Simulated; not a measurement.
# Computed properties of Na

Na:
```xyz
1
Lattice="-2.0266 2.0266 2.0266 2.0266 -2.0266 2.0266 2.0266 2.0266 -2.0266" Properties=species:S:1:pos:R:3 pbc="T T T"
Na     0.0000     0.0000     0.0000
```

Space group Im-3m (No. 229), bcc (W type); conventional cell a = b = c = 4.053 Å, α = β = γ = 90.00°.

Method: LDA (plane waves, PAW). Geometry: relaxed at this level of theory. Other levels are named where they apply.

**Cell and energy**

* **Volume per atom**: 33.29 Å³
* **Density**: 1.15 g/cm³

**Electronic structure**

Electronic character: metallic (no gap)
Density of states at the Fermi level: 0.44 states/eV per atom (mean over ±0.08 eV)

**Mechanics**

- Bulk modulus (Birch–Murnaghan fit): 9.1 GPa
- Pressure derivative B′: 3.7
- Elastic constants (relaxed ions, GPa): C11 = 10.2, C12 = 8.6, C44 = 7.0
- Mechanical stability: stable (all eigenvalues of C positive)
- Hill bulk and shear moduli: 9.1 and 3.1 GPa
- Young's modulus: 8.4 GPa
- Poisson's ratio: 0.35
- Debye temperature from the elastic constants: 171 K

Measured values beside these (the calculation is for a static lattice, so differences also hold thermal and zero-point effects unless the basis says static lattice):

| quantity | measured | LDA | basis and source |
|---|---|---|---|
| a (Å) | 4.214 | 4.053 | static lattice; 0 K; static lattice: zero-point anharmonic expansion removed; as given in Daniel Mejia-Rodriguez, S. B. Trickey, Physical review. B. (2018), arXiv:1807.09216 |
| B₀ (GPa) | 7.9 | 9.1 | static lattice; 0 K; 0 K value with the zero-point phonon effect removed; as given in Daniel Mejia-Rodriguez, S. B. Trickey, Physical review. B. (2018), arXiv:1807.09216 |
| C11 (GPa) | 8.2 | 10.2 | temperature not stated; as given in arXiv:1601.06701 |
| C12 (GPa) | 6.7 | 8.6 | temperature not stated; as given in arXiv:1601.06701 |
| C44 (GPa) | 5.5 | 7.0 | temperature not stated; as given in arXiv:1601.06701 |

The LDA relaxation kept the symmetry of its start. As this level gives no gap, shear constants depend on the k-mesh and smearing (Fermi–Dirac, 0.1 eV here).

Potentials: the earlier of the program's two PAW sets. The files were generated under PBE; for other functionals the program regenerates the frozen cores, and for LDA and PBEsol the local potential too.
